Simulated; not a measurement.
In DFT-PBE with PAW potentials, AlRu in the CsCl type structure (Pm-3m) relaxes to a = 3.004 Å. Against the elements it lies at -61 kJ/mol-atom, with no fitted shifts.

Electronic character: metallic (no gap).

An equation-of-state fit gives a bulk modulus of 203 GPa.

Measured, for comparison: ΔH_f (eV/atom) -0.64 [room temperature; 298 K; as given in Amanda Wang, Ryan Kingsbury, Matthew McDermott et al., Scientific Reports (2021), doi:10.1038/s41598-021-94550-5] against -0.64. The calculation is for a static lattice.

The PBE relaxation kept the symmetry of its start. No spin polarisation was allowed. The references are the lowest solids computed at this level, not always the standard phases. Spin–orbit coupling is left out wherever it is not named.

Potentials: the later of the program's two PAW sets.
